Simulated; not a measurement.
**BH₄ (doublet): inputs that go wrong at scale of all distances = 2.429**

3 inputs are run for BH₄ (doublet) as typed; the log has to tell whether the result can be used and what must change.

The runs use an electronic-structure code, Gaussian basis; the settings change from run to run.

13 further runs of the same task are left out: 12 that didn't finish, 1 set aside as unsound or not needed.

**1. The geometry**

The geometry derives from a PBE0/def2-TZVP stationary point (not a proven minimum). All distances are scaled together.

5 atoms, charge 0, spin multiplicity 2.

Atoms are counted from 1 here; the program's logs count them from 0.

No contacts short enough for the rule that draws bonds.

Coordinates:

```tsv
atom	x (Å)	y (Å)	z (Å)
B1	0.0000	0.0000	0.0000
H2	1.0073	1.9736	1.9691
H3	-1.0307	-1.9619	1.9686
H4	-1.0027	1.9642	-1.9807
H5	1.0261	-1.9759	-1.9570
```

**2. Attempt 1**

File in.yaml:

```yaml
crystal:
  periodic: [false, false, false]
  atoms:
    - {symbol: B, position_ang: [0.000000, 0.000000, 0.000000]}
    - {symbol: H, position_ang: [1.007270, 1.973551, 1.969076]}
    - {symbol: H, position_ang: [-1.030690, -1.961889, 1.968610]}
    - {symbol: H, position_ang: [-1.002720, 1.964202, -1.980711]}
    - {symbol: H, position_ang: [1.026141, -1.975864, -1.956975]}
basis:
  gaussian: {orbitals: 6-31G}
magnetization: {spin_polarized: false, initial_magnetization: 1}
correlation: {method: sc_nevpt2, electrons: outside_noble_gas, active_space: {window: {electrons: 3, orbitals: 3}, states: [{multiplicity: 2, weights: [1, 1]}], root: 5}}
```

Started as:

```console
dft run in.yaml --threads 1 --pin off --events-out ev --progress --plain --max-ram 2393MiB
```

Output:

```text
Error: the active space averages no state 5, counted from zero
```

It took 0.03 s on 1 thread of Intel Xeon at 2.50GHz, shared host.

**Diagnosis.** The run was refused. The root asked for lies beyond the states averaged. Fix: average more states or name a lower root.

**3. Attempt 2**

File in.yaml:

```yaml
crystal:
  periodic: [false, false, false]
  atoms:
    - {symbol: B, position_ang: [0.000000, 0.000000, 0.000000]}
    - {symbol: H, position_ang: [1.007270, 1.973551, 1.969076]}
    - {symbol: H, position_ang: [-1.030690, -1.961889, 1.968610]}
    - {symbol: H, position_ang: [-1.002720, 1.964202, -1.980711]}
    - {symbol: H, position_ang: [1.026141, -1.975864, -1.956975]}
basis:
  gaussian: {orbitals: "6-31G*"}
magnetization: {spin_polarized: false, initial_magnetization: 2}
correlation: {method: ccsdt, electrons: outside_noble_gas}
```

The command is unchanged.

Output:

```text
Error: a molecule whose nuclei and cores have a total charge of 9 cannot have a net charge of 0 together with 2 unpaired electrons
```

Run time: 0.04 s. Hardware: 1 thread of Intel Xeon at 2.50GHz, shared host.

What is wrong: The run was refused. The number of unpaired electrons doesn't fit the electron count. To mend it, make charge and initial_magnetization agree.

**4. Attempt 3**

File in.yaml:

```yaml
crystal:
  periodic: [false, false, false]
  atoms:
    - {symbol: B, position_ang: [0.000000, 0.000000, 0.000000]}
    - {symbol: H, position_ang: [1.007270, 1.973551, 1.969076]}
    - {symbol: H, position_ang: [-1.030690, -1.961889, 1.968610]}
    - {symbol: H, position_ang: [-1.002720, 1.964202, -1.980711]}
    - {symbol: H, position_ang: [1.026141, -1.975864, -1.956975]}
basis:
  gaussian: {orbitals: 6-31G}
magnetization: {spin_polarized: false, initial_magnetization: 9}
correlation: {method: mp2, electrons: valence}
accuracy: high
output: {forces: true}
```

The command is unchanged.

Output:

```text
Functional definition: HF
  name "HF"
  cite "Fock, Z. Phys. 61, 126 (1930) doi:10.1007/BF01340294"
  parent pbe
  exchange = exact_x
  correlation = 0
389 factors; integrals over basis functions are off by at most 2.5e-9 eV
mean field evaluation 1: about -530.4456 eV, gradient 1.1e1 eV
mean field evaluation 2: about -530.5567 eV, gradient 1.1e1 eV
mean field evaluation 4: about -531.7066 eV, gradient 1.5e-1 eV
mean field evaluation 8: about -531.7035 eV, gradient 8.6e-4 eV
mean field -531.70353834 eV, -19.5397446322 hartree, gradient 7.9e-8 eV, S^2 24.750000; 0 other end points of the search recorded, 0 dependent functions left out
mean field evaluation 16: about -531.6878 eV, gradient 1.2e0 eV
reference -531.70353834 eV, -19.5397446322 hartree; 9, 0 occupied and 8, 17 virtual orbitals, 389 factors
second order -0.11554327 eV of doubles, -0.00000000 eV of singles
the calculation of the forces begins
Total energy: -531.81908160 eV, -19.5439907690 hartree
Atom 0 at     0.000000     0.000000     0.000000 Å, force     0.000000    -0.000000     0.000000 eV/Å
Atom 1 at     1.007270     1.973551     1.969076 Å, force     0.058705     0.115335     0.115072 eV/Å
Atom 2 at    -1.030690    -1.961889     1.968610 Å, force    -0.060074    -0.114654     0.115047 eV/Å
Atom 3 at    -1.002720     1.964202    -1.980711 Å, force    -0.058439     0.114789    -0.115753 eV/Å
Atom 4 at     1.026141    -1.975864    -1.956975 Å, force     0.059808    -0.115470    -0.114367 eV/Å
Dipole moment:     0.000000    -0.000000     0.000000 e Å
```

Wall time 0.71 s (1 thread of Intel Xeon at 2.50GHz, shared host).

What is wrong: The run converged, which proves nothing about the input. Far too many unpaired electrons are asked for. Its energy belongs to the state of multiplicity 10, not to the doublet that was meant. To mend it, set initial_magnetization to that of the wanted state.

**5. How the runs ended**

```tsv
attempt	level	ended	cause	time
1	NEVPT2(3,3)/6-31G	refused	the root asked for lies beyond the states averaged	0.03 s
2	CCSDT on ROHF/6-31G*	refused	the number of unpaired electrons doesn't fit the electron count	0.04 s
3	MP2 on ROHF/6-31G	converged	far too many unpaired electrons are asked for	0.71 s
```

2 refused, 1 converged. The input that converges on a wrong geometry or spin is the dangerous one: no error points at it, so geometry and ⟨S²⟩ have to be checked.
